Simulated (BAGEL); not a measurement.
# SO2F2 (SMILES O=S(=O)(F)F): HF/6-31G(d) (density fitting with qzvpp-jkfit, spherical functions)

What is the vertical electron affinity of SO2F2 at HF/6-31G* (density fitting with qzvpp-jkfit, spherical functions)? 

The results are computed with BAGEL 1.2.2.

14 further runs of the same task are left out: 2 that didn't finish, 12 set aside as unsound or not needed.

**The experiment to reproduce.**

From NIST CCCBDB, for the gas: dipole moment 1.12 D.

How close the calculation comes is told below.

**1. The system as given**

SO2F2: 5 atoms, total charge 0, spin state singlet. SMILES: `O=S(=O)(F)F`. The shape is that of a PBE0-D4/def2-TZVP optimisation.

Bond lengths: O1–S2 1.404 Å, S2–O3 1.404 Å, S2–F4 1.539 Å, S2–F5 1.539 Å. Angles: O1–S2–O3 124.9°, O1–S2–F4 108.1°, O1–S2–F5 108.1°, O3–S2–F4 108.1°, O3–S2–F5 108.1°, F4–S2–F5 95.6°.

**2. The energy at HF/6-31G(d) (density fitting with qzvpp-jkfit, spherical functions)**

The input, input.json:

```json
{ "bagel": [

{
  "title": "molecule",
  "basis": "6-31gs.json",
  "df_basis": "qzvpp-jkfit",
  "angstrom": true,
  "geometry": [
    { "atom": "O", "xyz": [   -0.388200,   -0.151100,    1.421700 ] },
    { "atom": "S", "xyz": [    0.070900,   -0.096900,    0.095900 ] },
    { "atom": "O", "xyz": [    1.129600,   -0.862200,   -0.418700 ] },
    { "atom": "F", "xyz": [   -1.140900,   -0.267600,   -0.837400 ] },
    { "atom": "F", "xyz": [    0.328600,    1.377800,   -0.261400 ] }
  ]
},
{ "title": "hf" },
{ "title": "print", "file": "orbitals.molden", "orbitals": true }

]}
```

The basis set 6-31G* is read from a file made from the Basis Set Exchange's data (not shown).

On the command line:

```bash
BAGEL_NUM_THREADS=1 BAGEL input.json > input.out
```

Standard output:

```text
* using 1 threads per process

  ===============================================================
  ===============================================================

  *** Geometry ***

  { "atom" : "O", "xyz" : [     -0.733592,     -0.285538,      2.686624 ] },
  { "atom" : "S", "xyz" : [      0.133982,     -0.183114,      0.181225 ] },
  { "atom" : "O", "xyz" : [      2.134635,     -1.629322,     -0.791228 ] },
  { "atom" : "F", "xyz" : [     -2.155989,     -0.505691,     -1.582457 ] },
  { "atom" : "F", "xyz" : [      0.620964,      2.603665,     -0.493974 ] },

  Number of auxiliary basis functions:      436

  Since a DF basis is specified, we compute 2- and 3-index integrals:
    o Being stored without compression. Storage requirement is 0.019 GB

  Number of basis functions:       74
  Number of electrons      :       50

    * METHOD: MOLECULE                             0.42

  *** RHF ***

  === Nuclear Repulsion ===
   291.8360811508

      * DIIS with orbital gradients will be used.

  === RHF iteration (6-31gs.json) ===
      0       -745.62364176          0.03312275           0.07
      1       -745.82757143          0.02363898           0.07
      2       -746.01695635          0.00130826           0.07
      3       -746.01776467          0.00064070           0.09
      4       -746.01797712          0.00009467           0.07
      5       -746.01798542          0.00002744           0.10
      6       -746.01798622          0.00000953           0.06
      7       -746.01798630          0.00000272           0.07
      8       -746.01798631          0.00000149           0.07
      9       -746.01798631          0.00000037           0.07
     10       -746.01798631          0.00000018           0.07
     11       -746.01798631          0.00000005           0.07
     12       -746.01798631          0.00000001           0.08
    * SCF iteration converged.

    * Permanent dipole moment:
           (    0.233786,    -0.319463,     0.316447) a.u.

    * METHOD: HF                                   1.17

    * METHOD: PRINT                                0.01

  ===============================================================
```

Wall time 2 s (1 thread of Intel Xeon Platinum 8259CL at 2.50GHz (Skylake/Cascade Lake), shared host).

**3. The doublet anion, same level**

Changes to input.json since step 2:

```diff
@@ -6,3 +6,3 @@
   "df_basis": "qzvpp-jkfit",
-  "angstrom": true,
+  "angstrom": "true",
   "geometry": [
@@ -15,4 +15,4 @@
 },
-{ "title": "hf" },
-{ "title": "print", "file": "orbitals.molden", "orbitals": true }
+{ "title": "uhf", "charge": -1, "nopen": 1 },
+{ "title": "print", "file": "orbitals.molden", "orbitals": "true" }
```

The basis set 6-31G* is read from a file made from the Basis Set Exchange's data (not shown).

On the command line:

```bash
BAGEL_NUM_THREADS=1 BAGEL input.json > input.out
```

Standard output:

```text
* using 1 threads per process

  ===============================================================
  ===============================================================

  *** Geometry ***

  { "atom" : "O", "xyz" : [     -0.733592,     -0.285538,      2.686624 ] },
  { "atom" : "S", "xyz" : [      0.133982,     -0.183114,      0.181225 ] },
  { "atom" : "O", "xyz" : [      2.134635,     -1.629322,     -0.791228 ] },
  { "atom" : "F", "xyz" : [     -2.155989,     -0.505691,     -1.582457 ] },
  { "atom" : "F", "xyz" : [      0.620964,      2.603665,     -0.493974 ] },

  Number of auxiliary basis functions:      436

  Since a DF basis is specified, we compute 2- and 3-index integrals:
    o Being stored without compression. Storage requirement is 0.019 GB

  Number of basis functions:       74
  Number of electrons      :       50

    * METHOD: MOLECULE                             0.30

  *** Open-shell HF ***

  === Nuclear Repulsion ===
   291.8360811508

      * DIIS with orbital gradients will be used.

  === UHF iteration (6-31gs.json) ===
      0       -745.45454789          0.05895796           0.15
      1       -745.69358708          0.04079842           0.14
      2       -745.78607145          0.02691805           0.15
      3       -745.85595116          0.00122238           0.14
      4       -745.85632552          0.00045562           0.14
      5       -745.85654356          0.00026155           0.19
      6       -745.85666001          0.00020936           0.13
      7       -745.85687183          0.00015244           0.13
      8       -745.85697210          0.00011074           0.13
      9       -745.85708544          0.00004477           0.13
     10       -745.85710159          0.00001958           0.13
     11       -745.85710441          0.00001325           0.18
     12       -745.85710494          0.00001077           0.13
     13       -745.85710524          0.00000213           0.12
     14       -745.85710528          0.00000149           0.13
     15       -745.85710529          0.00000138           0.12
     16       -745.85710530          0.00000138           0.13
     17       -745.85710530          0.00000139           0.12
     18       -745.85710529          0.00000131           0.12
     19       -745.85710526          0.00000106           0.13
     20       -745.85710523          0.00000065           0.13
     21       -745.85710522          0.00000040           0.13
     22       -745.85710522          0.00000025           0.14
     23       -745.85710522          0.00000016           0.13
     24       -745.85710522          0.00000008           0.13
     25       -745.85710522          0.00000006           0.13
     26       -745.85710522          0.00000005           0.13
     27       -745.85710522          0.00000004           0.13
     28       -745.85710522          0.00000004           0.13
     29       -745.85710522          0.00000003           0.12
     30       -745.85710522          0.00000003           0.12
     31       -745.85710522          0.00000003           0.12
     32       -745.85710522          0.00000003           0.13
     33       -745.85710522          0.00000003           0.13
     34       -745.85710522          0.00000003           0.12
     35       -745.85710522          0.00000003           0.13
     36       -745.85710522          0.00000003           0.13
     37       -745.85710522          0.00000002           0.13
     38       -745.85710522          0.00000002           0.13
     39       -745.85710522          0.00000001           0.13
    * SCF iteration converged.

    * S^2 (UHF) is 0.7634

    * Permanent dipole moment:
           (    0.224644,    -0.309115,     0.304803) a.u.

    * METHOD: UHF                                  5.48

    * METHOD: PRINT                                0.02

  ===============================================================
```

Run time: 6.3 s. Hardware: 1 thread of Intel Xeon Platinum 8259CL at 2.50GHz (Skylake/Cascade Lake), shared host.

**4. Results**

Level: HF/6-31G* (density fitting with qzvpp-jkfit, spherical functions).

| quantity | value |
| --- | --- |
| singlet SO2F2: total energy | -746.01799 Eh |
| singlet SO2F2: dipole moment | 1.29 D |
| singlet SO2F2: HOMO energy | -14.98 eV |
| singlet SO2F2: LUMO energy | 5.37 eV |
| singlet SO2F2: HOMO–LUMO gap | 20.35 eV |
| doublet anion: total energy | -745.85711 Eh |
| doublet anion: ⟨S²⟩ | 0.763 |
| vertical electron affinity (to the doublet anion) | -4.378 eV |

What this shows: The anion lies 4.38 eV (422 kJ/mol) above the neutral: the electron isn't bound at this level, and such a value depends on the basis. Without diffuse functions anions come out too high. Hartree–Fock misses the correlation that binds many anions. At HF/6-31G*: The measured dipole moment is 1.12 D (NIST CCCBDB); the computed value is 0.17 D (15 %) too high.
